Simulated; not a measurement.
# B3LYP/STO-3G run of P2 (diphosphorus)

What is the vertical ionisation energy of P2 (diphosphorus) at B3LYP/STO-3G? 

Program for the calculation: unnamed code.

36 further runs of the same task are left out: 13 that didn't finish, 23 set aside as unsound or not needed.

**The experiment to reproduce.**

NIST CCCBDB quotes, for the gas: vertical ionisation energy 10.62 eV.

The results are compared with them further down.

## (1) The system as given

P2: 2 atoms, total charge 0, spin state singlet. As SMILES, `P#P`. The bond length is the measured one.

Bond lengths: P1–P2 1.893 Å.

## (2) The energy at B3LYP/STO-3G

in.yaml reads:

```yaml
crystal:
  periodic: [false, false, false]
  atoms:
    - symbol: P
      position_ang: [0.000000, 0.000000, 0.000000]
    - symbol: P
      position_ang: [0.000000, 0.000000, 1.893400]
basis:
  gaussian:
    orbitals: STO-3G
hamiltonian:
  xc: {name: B3LYP}
accuracy: high
```

Launch:

```console
$ dft run in.yaml --threads 1 --pin off --max-ram 2610MiB --events-out events.jsonl --progress --plain --runs-dir runs
```

Log:

```text
Warning: RAYON_NUM_THREADS=1 ignored (pool sized by the plan → 1); use --threads N
Functional definition: B3LYP
  name "B3LYP"
  parameter a0 = 0.2
  parameter ax = 0.72
  parameter ac = 0.81
  exchange = (1 - a0 - ax)*slater_x + ax*b88_x + a0*exact_x
  correlation = (1 - ac)*vwn_rpa_c + ac*lyp_c
299 factors; integrals over basis functions are off by at most 6.0e-9 eV
mean field evaluation 1: about -18365.7521 eV, gradient 2.9e0 eV
mean field evaluation 2: about -18365.7897 eV, gradient 2.7e-1 eV
mean field evaluation 4: about -18365.7727 eV, gradient 8.7e-2 eV
mean field evaluation 8: about -18365.7727 eV, gradient 5.3e-4 eV
mean field -18365.77271222 eV, -674.9296984062 hartree, gradient 2.4e-9 eV, S^2 0.000000; 0 other end points of the search recorded, 0 dependent functions left out
reference -18365.77273278 eV, -674.9296991618 hartree; 15, 15 occupied and 3, 3 virtual orbitals, 299 factors
Total energy: -18365.77273278 eV, -674.9296991618 hartree
```

Wall time 0.59 s (1 thread of Arm Neoverse V2, shared host).

## (3) The doublet cation at the same level

in.yaml reads:

```yaml
crystal:
  periodic: [false, false, false]
  atoms:
    - {symbol: P, position_ang: [0.000000, 0.000000, 0.000000]}
    - {symbol: P, position_ang: [0.000000, 0.000000, 1.893400]}
basis:
  gaussian:
    orbitals: STO-3G
total_charge: 1
magnetization:
  spin_polarized: true
  initial_magnetization: 1
hamiltonian:
  xc: {name: B3LYP}
accuracy: high
```

Launch:

```console
$ dft run in.yaml --threads 1 --pin off --max-ram 2610MiB --events-out events.jsonl --progress --plain --runs-dir runs
```

Log:

```text
Warning: RAYON_NUM_THREADS=1 ignored (pool sized by the plan → 1); use --threads N
[... 7 set-up lines as earlier in the session ...]
299 factors; integrals over basis functions are off by at most 6.0e-9 eV
mean field evaluation 1: about -18358.3026 eV, gradient 2.0e0 eV
mean field evaluation 2: about -18358.3447 eV, gradient 2.3e-1 eV
mean field evaluation 4: about -18358.3380 eV, gradient 5.2e-2 eV
mean field evaluation 8: about -18358.3381 eV, gradient 6.5e-4 eV
mean field evaluation 16: about -18358.3381 eV, gradient 2.4e-1 eV
mean field evaluation 32: about -18358.3026 eV, gradient 2.0e0 eV
mean field evaluation 64: about -18358.3337 eV, gradient 1.2e-1 eV
mean field -18358.33888786 eV, -674.6565103999 hartree, gradient 5.6e-8 eV, S^2 0.751974; 10 other end points of the search recorded, 0 dependent functions left out
reference -18358.33890827 eV, -674.6565111500 hartree; 15, 14 occupied and 3, 4 virtual orbitals, 299 factors
Total energy: -18358.33890827 eV, -674.6565111500 hartree
```

It took 3.9 s on 1 thread of Arm Neoverse V2, shared host; peak memory 0.11 GiB.

## (4) Results

At B3LYP/STO-3G:

| quantity | value |
| --- | --- |
| singlet P2: total energy | -674.92970 Eh |
| doublet cation: total energy | -674.65651 Eh |
| doublet cation: ⟨S²⟩ | 0.752 |
| vertical ionisation energy (to the doublet cation) | 7.434 eV |

Removing an electron at fixed nuclei costs 7.43 eV (171 kcal/mol). The measured vertical value is 10.62 eV (NIST CCCBDB): this level is 3.19 eV (30 %) too low. In a minimal basis such a difference can be off by several eV, whatever the method.
